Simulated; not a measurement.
A calculation on zinc-blende CuI returned lattice constant a 6.079 Å, bulk modulus 39.0 GPa, cohesive energy 2.56 eV/atom.

For reference: lattice constant a 6.053 ± 0.003 Å (measured, temperature not stated, not corrected to a static lattice, our sources range from 6.044 to 6.054; as tabulated in arXiv:2305.18931); bulk modulus 36.6 GPa (measured, temperature not stated, no zero-point or thermal correction; as tabulated in Gopakumar et al. (2017), arXiv:1612.07068).

**Question.** Which level of theory produced these numbers?
(A) PBE-D3(BJ)
(B) PBE
(C) B3LYP (VWN-RPA form)
(D) PBEsol-D3(BJ)

**Answer.** B, PBE

The others give: B3LYP (VWN-RPA form) 6.227 Å, 30.8 GPa, 2.21 eV/atom; PBEsol-D3(BJ) 5.860 Å, 56.3 GPa, 3.28 eV/atom; PBE-D3(BJ) 5.970 Å, 46.8 GPa, 2.91 eV/atom.

Unless a cell is named, each level is at its own relaxed cell (B3LYP (VWN-RPA form) 30.19, PBE 28.08, PBE-D3(BJ) 26.60, PBEsol-D3(BJ) 25.15 Å³/atom).

The program's density-functional and Hartree–Fock values are scalar-relativistic unless marked +SOC, with PAW data made under PBE.
